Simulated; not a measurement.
With DFT-HSE06 with PAW potentials, NaF in the rock salt structure (Fm-3m) relaxes to a = 4.638 Å. Na has 6 nearest neighbours from 2.32 Å (octahedral); F has 6 nearest neighbours from 2.32 Å (octahedral).

The Kohn–Sham gap is 8.47 eV (direct). The valence maximum lies at Γ and the conduction minimum at Γ.

The bulk modulus is 49.2 GPa. Bader charges are Na +0.89, F -0.89 e.

Measured, for comparison: gap (eV) 11.70 [temperature not stated; as given in David Koller, Peter Blaha, Fabien Tran, Journal of Physics Condensed Matter (2013), arXiv:1304.4470] against 8.47; a (Å) 4.582 [static lattice; 0 K; as given in Daniel Mejia-Rodriguez, S. B. Trickey, Physical review. B. (2018), arXiv:1807.09216] against 4.638; B₀ (GPa) 53.1 [static lattice; 0 K; as given in Daniel Mejia-Rodriguez, S. B. Trickey, Physical review. B. (2018), arXiv:1807.09216] against 49.2. The calculation is for a static lattice.

Symmetry was held in the HSE06 relaxation. The hybrid was solved on a coarse mesh, the path and, where they were found, the r²SCAN edge points; its band edges are the extreme levels among these.

Potentials: the later of the program's two PAW sets.
